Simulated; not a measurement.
**AlS+ (triplet): one geometry, many settings**

Aim: run AlS+ (triplet) at one geometry under a spread of methods and options, and see what each costs and gives.

Method: the settings change from run to run; program: unnamed code, Gaussian basis.

13 further runs of the same task are left out: 6 that didn't finish, 7 set aside as unsound or not needed. Runs told in other sessions of the task aren't counted.

### 1 The geometry

The geometry is a PBE0/def2-TZVP stationary point (not a proven minimum) of the parent state, kept for this charge and spin.

2 atoms, charge 1, spin multiplicity 3.

Atoms are counted from 1 here; the program's logs count them from 0.

Bond lengths: Al1–S2 2.241 Å.

Geometry (Å):

```xyz
2
AlS
Al    0.0000    0.0000    0.0000
S     0.0000    0.0000    2.2408
```

### 2 CASSCF(6,4)/6-31G

in.yaml reads:

```yaml
crystal:
  periodic: [false, false, false]
  atoms:
    - {symbol: Al, position_ang: [0.000000, 0.000000, 0.000000]}
    - {symbol: S, position_ang: [0.000000, 0.000000, 2.240800]}
basis:
  gaussian: {orbitals: 6-31G}
total_charge: 1
magnetization: {spin_polarized: false, initial_magnetization: 2}
correlation: {active_space: {window: {electrons: 6, orbitals: 4}, states: [{multiplicity: 3, weights: [1, 0.5]}]}}
scf: {lower_state_search: off}
output: {forces: true}
```

Launch:

```
> dft run in.yaml --threads 1 --pin off --events-out ev --progress --plain --max-ram 2393MiB
```

Standard output:

```text
Functional definition: HF
  name "HF"
  cite "Fock, Z. Phys. 61, 126 (1930) doi:10.1007/BF01340294"
  parent pbe
  exchange = exact_x
  correlation = 0
these checks for a lower state are left out or cut short: stability, starts, cluster_reference, orbital_swaps, neighbouring_geometries, increment
496 factors; integrals over basis functions are off by at most 7.4e-8 eV
mean field evaluation 1: about -17388.6205 eV, gradient 1.7e1 eV
mean field evaluation 2: about -17388.6246 eV, gradient 1.7e1 eV
mean field evaluation 4: about -17390.6734 eV, gradient 1.6e0 eV
mean field evaluation 8: about -17390.7355 eV, gradient 2.1e-1 eV
mean field -17390.73874866 eV, -639.0978611472 hartree, gradient 2.7e-6 eV, S^2 2.000000; 0 other end points of the search recorded, 0 dependent functions left out
reference -17390.73874866 eV, -639.0978611472 hartree; 15, 13 occupied and 11, 13 virtual orbitals, 496 factors
state -17390.72991513 eV, -639.0975365210 hartree
state -17390.70967626 eV, -639.0967927561 hartree
the calculation of the forces begins
Total energy: -17390.72316884 eV, -639.0972885993 hartree
Atom 0 at     0.000000     0.000000     0.000000 Å, force     0.000000     0.000000    -0.612694 eV/Å
Atom 1 at     0.000000     0.000000     2.240800 Å, force     0.000000     0.000000     0.612694 eV/Å
Dipole moment:    -0.000000     0.000000    -1.297029 e Å
Checks for a lower state left out: stability, starts, cluster_reference, orbital_swaps, neighbouring_geometries, increment
```

Wall time 0.42 s (1 thread of Arm Neoverse V2, shared host).

From the report: 16 determinants; active occupations (of the averaged states) 2.00, 1.67, 1.33, 1.00.

### 3 BCCD on UHF/6-31G

in.yaml reads:

```yaml
crystal:
  periodic: [false, false, false]
  atoms:
    - {symbol: Al, position_ang: [0.000000, 0.000000, 0.000000]}
    - {symbol: S, position_ang: [0.000000, 0.000000, 2.240800]}
basis:
  gaussian: {orbitals: 6-31G}
total_charge: 1
magnetization: {spin_polarized: true, initial_magnetization: 2}
correlation: {method: bccd, electrons: all}
output: {forces: true}
```

Launched as before.

Standard output, shortened:

```text
Functional definition: HF
  name "HF"
  cite "Fock, Z. Phys. 61, 126 (1930) doi:10.1007/BF01340294"
  parent pbe
[...]
278 factors; integrals over basis functions are off by at most 1.1e-4 eV
[...]
mean field -17390.92767415 eV, -639.1048040309 hartree, gradient 4.6e-6 eV, S^2 2.045546; 10 other end points of the search recorded, 0 dependent functions left out
determinant -17390.92767415 eV, -639.1048040309 hartree, with singles and doubles -17392.87095542 eV, -639.1762183005 hartree
determinant -17390.08048173 eV, -639.0736702838 hartree, with singles and doubles -17391.96850355 eV, -639.1430538058 hartree
determinant -17387.97955070 eV, -638.9964624922 hartree, with singles and doubles -17389.94423452 eV, -639.0686632911 hartree
reference -17390.92767415 eV, -639.1048040309 hartree; 15, 13 occupied and 11, 13 virtual orbitals, 278 factors
second order -1.46304800 eV of doubles, -0.00000000 eV of singles
cycle   1  -1.92605259 eV  change    1.7e-2 eV  update   1.6e-2
[...]
cycle  12  -1.91678710 eV  change   -9.2e-9 eV  update   3.1e-7
[...]
Total energy: -17392.84446125 eV, -639.1752446575 hartree
Atom 0 at     0.000000     0.000000     0.000000 Å, force     0.000000    -0.000000    -1.640378 eV/Å
Atom 1 at     0.000000     0.000000     2.240800 Å, force     0.000000    -0.000000     1.640378 eV/Å
Dipole moment:    -0.000000     0.000000    -1.010025 e Å
```

It took 2.6 s on 1 thread of Arm Neoverse V2, shared host.

From the report: ⟨S²⟩ of the determinant 2.046 (pure triplet: 2.00); correlation -1.9168 eV; largest double amplitude 0.07.

### 4 MRCISD+Q(2,8)/6-31G

in.yaml reads:

```yaml
crystal:
  periodic: [false, false, false]
  atoms:
    - {symbol: Al, position_ang: [0.000000, 0.000000, 0.000000]}
    - {symbol: S, position_ang: [0.000000, 0.000000, 2.240800]}
basis:
  gaussian: {orbitals: 6-31G, fitting: {mean_field: def2-universal-jkfit}}
total_charge: 1
magnetization: {spin_polarized: false, initial_magnetization: 2}
correlation: {method: fic_mrcisd_q, electrons: outside_noble_gas, active_space: {window: {electrons: 2, orbitals: 8}}}
scf: {lower_state_search: off}
```

Launched as before.

Standard output, shortened:

```text
Functional definition: HF
  name "HF"
  cite "Fock, Z. Phys. 61, 126 (1930) doi:10.1007/BF01340294"
  parent pbe
[...]
256 factors; integrals over basis functions are off by at most 6.2e-4 eV
[...]
mean field -17390.73852138 eV, -639.0978527949 hartree, gradient 8.7e-7 eV, S^2 2.000000; 0 other end points of the search recorded, 0 dependent functions left out
reference -17390.73852138 eV, -639.0978527949 hartree; 15, 13 occupied and 11, 13 virtual orbitals, 256 factors
state -17390.77757010 eV, -639.0992878089 hartree
contracted CI cycle   1: correlation 0.00000000 eV, 0.0000000000 hartree, residual 7.91e0 eV
contracted CI cycle   2: correlation -1.63622140 eV, -0.0601300272 hartree, residual 2.04e0 eV
contracted CI cycle   3: correlation -1.80913543 eV, -0.0664845008 hartree, residual 8.41e-1 eV
contracted CI cycle   4: correlation -1.83416246 eV, -0.0674042272 hartree, residual 2.99e-1 eV
contracted CI cycle   5: correlation -1.83737278 eV, -0.0675222041 hartree, residual 1.02e-1 eV
contracted CI cycle   6: correlation -1.83770999 eV, -0.0675345966 hartree, residual 3.54e-2 eV
contracted CI cycle   7: correlation -1.83775212 eV, -0.0675361448 hartree, residual 1.05e-2 eV
contracted CI cycle   8: correlation -1.83775606 eV, -0.0675362895 hartree, residual 3.57e-3 eV
contracted CI cycle   9: correlation -1.83775661 eV, -0.0675363096 hartree, residual 1.52e-3 eV
contracted CI cycle  10: correlation -1.83775671 eV, -0.0675363133 hartree, residual 6.82e-4 eV
state -17390.77757010 eV, -639.0992878089 hartree; corrected -17392.77583768 eV, -639.1727227877 hartree
WARN: 4 active orbitals are nearly empty or full. The corrections depend on them more than the energy does, and are more stable in an active space without them
Total energy: -17392.77583768 eV, -639.1727227877 hartree
Checks for a lower state left out: stability, starts, cluster_reference, orbital_swaps, neighbouring_geometries, increment
```

It took 1.3 s on 1 thread of Arm Neoverse V2, shared host.

From the report: 24 determinants; active occupations 1.00, 1.00, 0.00, 0.00, 0.00, 0.00, 0.00, 0.00. The report marks this result as in doubt.

### 5 CCSDT(Q)/B on UHF/6-31G

in.yaml reads:

```yaml
crystal:
  periodic: [false, false, false]
  atoms:
    - {symbol: Al, position_ang: [0.000000, 0.000000, 0.000000]}
    - {symbol: S, position_ang: [0.000000, 0.000000, 2.240800]}
basis:
  gaussian: {orbitals: 6-31G}
total_charge: 1
magnetization: {spin_polarized: true, initial_magnetization: 2}
correlation: {method: ccsdt_q_b, electrons: valence}
scf: {lower_state_search: off}
```

Same command.

Standard output, shortened:

```text
Functional definition: HF
  name "HF"
  cite "Fock, Z. Phys. 61, 126 (1930) doi:10.1007/BF01340294"
  parent pbe
[...]
496 factors; integrals over basis functions are off by at most 7.4e-8 eV
[...]
mean field -17390.92774071 eV, -639.1048064769 hartree, gradient 3.7e-6 eV, S^2 2.045546; 0 other end points of the search recorded, 0 dependent functions left out
10 core orbitals not correlated: weight in the atoms' cores, before any rotation towards them, 1.000 or more for the frozen orbitals, at most 0.000 for the correlated occupied ones
reference -17390.92774071 eV, -639.1048064769 hartree; 5, 3 occupied and 11, 13 virtual orbitals, 496 factors
second order -1.28751958 eV of doubles, -0.00000000 eV of singles
cycle   1  -1.53810367 eV  change   -2.5e-1 eV  update   8.1e-2
[...]
cycle  20  -1.85429839 eV  change   -4.0e-7 eV  update   2.5e-7
perturbative correction 0.00006868 eV, 0.0000025241 hartree
Total energy: -17392.78197041 eV, -639.1729481617 hartree
Checks for a lower state left out: stability, starts, cluster_reference, orbital_swaps, neighbouring_geometries, increment
```

It took 2.3 s on 1 thread of Arm Neoverse V2, shared host.

From the report: ⟨S²⟩ of the determinant 2.046 (pure triplet: 2.00); correlation -1.8542 eV; T1 0.030; largest double amplitude 0.08.

### 6 CCSD/6-31++G**

in.yaml reads:

```yaml
crystal:
  periodic: [false, false, false]
  atoms:
    - {symbol: Al, position_ang: [0.000000, 0.000000, 0.000000]}
    - {symbol: S, position_ang: [0.000000, 0.000000, 2.240800]}
basis:
  gaussian: {orbitals: "6-31++G**"}
total_charge: 1
magnetization: {spin_polarized: true, initial_magnetization: 2}
hamiltonian: {xc: {name: PBE0}}
correlation: {method: ccsd, electrons: valence}
scf: {lower_state_search: off}
```

Same command.

Standard output, shortened:

```text
Functional definition: PBE0
  name "PBE0"
  cite "Adamo & Barone, J. Chem. Phys. 110, 6158 (1999) doi:10.1063/1.478522"
  cite "Perdew, Burke & Ernzerhof, Phys. Rev. Lett. 77, 3865 (1996) doi:10.1103/PhysRevLett.77.3865"
  parent pbe
[...]
373 factors; integrals over basis functions are off by at most 1.0e-3 eV
[...]
mean field -17415.13633192 eV, -639.9944557946 hartree, gradient 2.9e-6 eV, S^2 2.009517; 0 other end points of the search recorded, 0 dependent functions left out
10 core orbitals not correlated: weight in the atoms' cores, before any rotation towards them, 1.000 or more for the frozen orbitals, at most 0.000 for the correlated occupied ones
reference -17391.53340454 eV, -639.1270642122 hartree; 5, 3 occupied and 31, 33 virtual orbitals, 373 factors
second order -3.50527770 eV of doubles, -0.11949045 eV of singles
cycle   1  -3.92112555 eV  change   -3.0e-1 eV  update   6.9e-2
[...]
cycle  12  -4.10708015 eV  change    1.2e-6 eV  update   4.6e-6
Total energy: -17395.64048469 eV, -639.2779966239 hartree
Checks for a lower state left out: stability, starts, cluster_reference, orbital_swaps, neighbouring_geometries, increment
```

Run time: 1.1 s. Hardware: 1 thread of Arm Neoverse V2, shared host.

From the report: ⟨S²⟩ of the determinant 2.010 (pure triplet: 2.00); correlation -4.1071 eV; T1 0.009; largest double amplitude 0.06. The orbitals are Kohn-Sham ones, so correlation energy and T1 don't compare with those on Hartree-Fock orbitals.

### 7 MRCISD+Q(relaxed)(10,6)/6-31G

in.yaml reads:

```yaml
crystal:
  periodic: [false, false, false]
  atoms:
    - {symbol: Al, position_ang: [0.000000, 0.000000, 0.000000]}
    - {symbol: S, position_ang: [0.000000, 0.000000, 2.240800]}
basis:
  gaussian: {orbitals: 6-31G}
total_charge: 1
magnetization: {spin_polarized: false, initial_magnetization: 2}
correlation: {method: fic_mrcisd_q_relaxed, electrons: all, active_space: {window: {electrons: 10, orbitals: 6}}}
```

Launched as before.

Standard output, shortened:

```text
Functional definition: HF
  name "HF"
  cite "Fock, Z. Phys. 61, 126 (1930) doi:10.1007/BF01340294"
  parent pbe
[...]
278 factors; integrals over basis functions are off by at most 1.1e-4 eV
[...]
mean field -17390.73867946 eV, -639.0978586042 hartree, gradient 2.5e-6 eV, S^2 2.000000; 7 other end points of the search recorded, 0 dependent functions left out
reference -17390.73867946 eV, -639.0978586042 hartree; 15, 13 occupied and 11, 13 virtual orbitals, 278 factors
state -17390.73921209 eV, -639.0978781779 hartree
contracted CI cycle   1: correlation 0.00000000 eV, 0.0000000000 hartree, residual 1.07e1 eV
contracted CI cycle   2: correlation -1.42325277 eV, -0.0523035747 hartree, residual 5.96e0 eV
contracted CI cycle   3: correlation -1.80063635 eV, -0.0661721655 hartree, residual 3.32e0 eV
contracted CI cycle   4: correlation -1.93420179 eV, -0.0710806046 hartree, residual 2.17e0 eV
contracted CI cycle   5: correlation -1.97978375 eV, -0.0727557109 hartree, residual 1.27e0 eV
[...]
contracted CI cycle  20: correlation -2.03025788 eV, -0.0746106011 hartree, residual 1.36e-2 eV
contracted CI cycle  21: correlation -2.03025950 eV, -0.0746106605 hartree, residual 9.59e-3 eV
contracted CI cycle  22: correlation -2.03026017 eV, -0.0746106852 hartree, residual 5.67e-3 eV
contracted CI cycle  23: correlation -2.03026047 eV, -0.0746106961 hartree, residual 4.14e-3 eV
contracted CI cycle  24: correlation -2.03026062 eV, -0.0746107017 hartree, residual 2.91e-3 eV
contracted CI cycle  25: correlation -2.03026069 eV, -0.0746107040 hartree, residual 1.69e-3 eV
state -17390.73916598 eV, -639.0978764832 hartree; corrected -17392.94407046 eV, -639.1789052283 hartree
state -17390.73916598 eV, -639.0978764832 hartree; corrected -17392.94407046 eV, -639.1789052283 hartree
WARN: 4 active orbitals are nearly empty or full. The corrections depend on them more than the energy does, and are more stable in an active space without them
WARN: the results are in doubt because another end's mean lies 0.000 eV lower, and its corrected mean 0.000 eV higher
Total energy: -17392.94407046 eV, -639.1789052283 hartree
In doubt: another end's mean lies 0.000 eV lower, and its corrected mean 0.000 eV higher
```

Wall time 4.8 s (1 thread of Arm Neoverse V2, shared host).

From the report: 18 determinants; active occupations 2.00, 2.00, 2.00, 2.00, 1.00, 1.00. The program marks this result as in doubt; its last lines say why.

### 8 CCSD(T) on ROHF/6-31G

in.yaml reads:

```yaml
crystal:
  periodic: [false, false, false]
  atoms:
    - {symbol: Al, position_ang: [0.000000, 0.000000, 0.000000]}
    - {symbol: S, position_ang: [0.000000, 0.000000, 2.240800]}
basis:
  gaussian: {orbitals: 6-31G, fitting: {mean_field: def2-universal-jkfit}}
total_charge: 1
magnetization: {spin_polarized: false, initial_magnetization: 2}
hamiltonian: {pseudopotentials: {relativity: scalar}}
correlation: {method: ccsd_t, electrons: valence}
scf: {lower_state_search: light}
output: {forces: true}
```

Same command.

Standard output, shortened:

```text
Functional definition: HF
  name "HF"
  cite "Fock, Z. Phys. 61, 126 (1930) doi:10.1007/BF01340294"
  parent pbe
[...]
256 factors; integrals over basis functions are off by at most 6.2e-4 eV
[...]
mean field -17427.78913606 eV, -640.4594377705 hartree, gradient 1.1e-6 eV, S^2 2.000000; 8 other end points of the search recorded, 0 dependent functions left out
[...]
determinant -17427.78913606 eV, -640.4594377705 hartree, with singles and doubles -17429.74490544 eV, -640.5313109696 hartree
determinant -17427.11286276 eV, -640.4345851849 hartree, with singles and doubles -17428.87795378 eV, -640.4994510835 hartree
determinant -17424.91410011 eV, -640.3537821479 hartree, with singles and doubles -17426.81294109 eV, -640.4235632672 hartree
10 core orbitals not correlated: weight in the atoms' cores, before any rotation towards them, 1.000 or more for the frozen orbitals, at most 0.000 for the correlated occupied ones
reference -17427.78913606 eV, -640.4594377705 hartree; 5, 3 occupied and 11, 13 virtual orbitals, 256 factors
second order -1.41378149 eV of doubles, -0.07304634 eV of singles
cycle   1  -1.95579224 eV  change   -2.3e-5 eV  update   1.2e-3
[...]
cycle  10  -1.95575111 eV  change    2.5e-7 eV  update   5.9e-7
perturbative correction -0.07048640 eV, -0.0025903275 hartree
[...]
Total energy: -17429.81537358 eV, -640.5339006257 hartree
Relativity: scalar
Atom 0 at     0.000000     0.000000     0.000000 Å, force    -0.000000     0.000000    -1.542752 eV/Å
Atom 1 at     0.000000     0.000000     2.240800 Å, force     0.000000    -0.000000     1.542752 eV/Å
Dipole moment:     0.000000     0.000000    -0.985050 e Å
```

Wall time 0.81 s (1 thread of Arm Neoverse V2, shared host).

From the report: correlation -2.0262 eV; T1 0.046; largest double amplitude 0.08.

### 9 CCSDT(Q) on ROHF/cc-pVDZ

in.yaml reads:

```yaml
crystal:
  periodic: [false, false, false]
  atoms:
    - {symbol: Al, position_ang: [0.000000, 0.000000, 0.000000]}
    - {symbol: S, position_ang: [0.000000, 0.000000, 2.240800]}
basis:
  gaussian: {orbitals: cc-pVDZ, fitting: {mean_field: def2-universal-jkfit}}
total_charge: 1
magnetization: {spin_polarized: false, initial_magnetization: 2}
correlation: {method: ccsdt_q, electrons: outside_noble_gas}
```

Launched as before.

Standard output, shortened:

```text
Functional definition: HF
  name "HF"
  cite "Fock, Z. Phys. 61, 126 (1930) doi:10.1007/BF01340294"
  parent pbe
[...]
256 factors; integrals over basis functions are off by at most 5.1e-2 eV
[...]
mean field -17392.58288076 eV, -639.1656317520 hartree, gradient 2.1e-6 eV, S^2 2.000000; 8 other end points of the search recorded, 0 dependent functions left out
[...]
determinant -17392.58288076 eV, -639.1656317520 hartree, with singles and doubles -17396.84222729 eV, -639.3221598498 hartree
determinant -17391.70072368 eV, -639.1332130771 hartree, with singles and doubles -17395.95388197 eV, -639.2895137612 hartree
determinant -17389.78776467 eV, -639.0629131302 hartree, with singles and doubles -17394.01925826 eV, -639.2184176514 hartree
10 core orbitals not correlated: weight in the atoms' cores, before any rotation towards them, 1.000 or more for the frozen orbitals, at most 0.000 for the correlated occupied ones
reference -17392.58288076 eV, -639.1656317520 hartree; 5, 3 occupied and 21, 23 virtual orbitals, 256 factors
second order -3.50445284 eV of doubles, -0.10286060 eV of singles
cycle   1  -4.01900488 eV  change   -4.1e-1 eV  update   8.2e-2
[...]
cycle  18  -4.44443796 eV  change    4.1e-7 eV  update   9.0e-7
perturbative correction -0.01186356 eV, -0.0004359780 hartree
Total energy: -17397.03918229 eV, -639.3293978125 hartree
```

Wall time 4.3 s (1 thread of Arm Neoverse V2, shared host).

From the report: correlation -4.4563 eV; T1 0.045; largest double amplitude 0.08.

### 10 BCCD(T)/cc-pVDZ

in.yaml: that of step 9 with these lines changed.

```diff
@@ -8,3 +8,5 @@
 total_charge: 1
-magnetization: {spin_polarized: false, initial_magnetization: 2}
-correlation: {method: ccsdt_q, electrons: outside_noble_gas}
+magnetization: {spin_polarized: true, initial_magnetization: 2}
+hamiltonian: {xc: {name: PBE0}}
+correlation: {method: bccd_t, electrons: valence, diis_vectors: 1}
+scf: {lower_state_search: light}
```

Launched as before.

Standard output, shortened:

```text
Functional definition: PBE0
  name "PBE0"
  cite "Adamo & Barone, J. Chem. Phys. 110, 6158 (1999) doi:10.1063/1.478522"
  cite "Perdew, Burke & Ernzerhof, Phys. Rev. Lett. 77, 3865 (1996) doi:10.1103/PhysRevLett.77.3865"
  parent pbe
[...]
256 factors; integrals over basis functions are off by at most 5.1e-2 eV
[...]
mean field -17416.09045687 eV, -640.0295192397 hartree, gradient 1.8e-6 eV, S^2 2.009600; 4 other end points of the search recorded, 0 dependent functions left out
10 core orbitals not correlated: weight in the atoms' cores, before any rotation towards them, 1.000 or more for the frozen orbitals, at most 0.000 for the correlated occupied ones
reference -17392.53900423 eV, -639.1640193191 hartree; 5, 3 occupied and 21, 23 virtual orbitals, 256 factors
second order -3.63131386 eV of doubles, -0.11831353 eV of singles
cycle   1  -4.06803214 eV  change   -3.2e-1 eV  update   6.6e-2
[...]
cycle  19  -4.24534624 eV  change    4.2e-6 eV  update   9.7e-6
perturbative correction -0.14968097 eV, -0.0055006741 hartree
Total energy: -17396.93403144 eV, -639.3255335900 hartree
```

Wall time 1.6 s (1 thread of Arm Neoverse V2, shared host).

From the report: ⟨S²⟩ of the determinant 2.010 (pure triplet: 2.00); correlation -4.3950 eV; largest double amplitude 0.07.

### 11 All runs side by side

Where basis and cores are those of an earlier FCI/6-31G run (-17392.7810 eV), and the records show the same count of frozen orbitals and kind of state, the miss against it is given; a blank cell means that this couldn't be shown. † marks a result that the program doubts.

```csv
level,correlated,functions,energy (eV),from FCI (meV),time
"CASSCF(6,4)/6-31G (mean of several states)",,26,-17390.7232,,0.42 s
BCCD on UHF/6-31G,all,26,-17392.8445,,2.6 s
"MRCISD+Q(2,8)/6-31G †",outside noble gas,26,-17392.7758,5.1,1.3 s
CCSDT(Q)/B on UHF/6-31G,valence,26,-17392.7820,-1.0,2.3 s
CCSD/6-31++G** (on PBE0 orbitals),valence,46,-17395.6405,,1.1 s
"MRCISD+Q(relaxed)(10,6)/6-31G †",all,26,-17392.9441,,4.8 s
CCSD(T) on ROHF/6-31G (relativity set),valence,26,-17429.8154,,0.81 s
CCSDT(Q) on ROHF/cc-pVDZ,outside noble gas,36,-17397.0392,,4.3 s
BCCD(T)/cc-pVDZ (on PBE0 orbitals),valence,36,-17396.9340,,1.6 s
```

### 12 What came out

| quantity | value |
| --- | --- |
| runs | 9 |
| quickest | CASSCF(6,4)/6-31G (mean of several states), 0.42 s |
| slowest | MRCISD+Q(relaxed)(10,6)/6-31G †, 4.8 s |

In words: Total energies in different bases, with other cores or another treatment of relativity can't be set against each other. MRCISD+Q(relaxed)(10,6)/6-31G † took 11 times as long as CASSCF(6,4)/6-31G (mean of several states); the jobs differ in more than the method. Among the correlated runs with a miss given, it spans -1 to +5 meV.
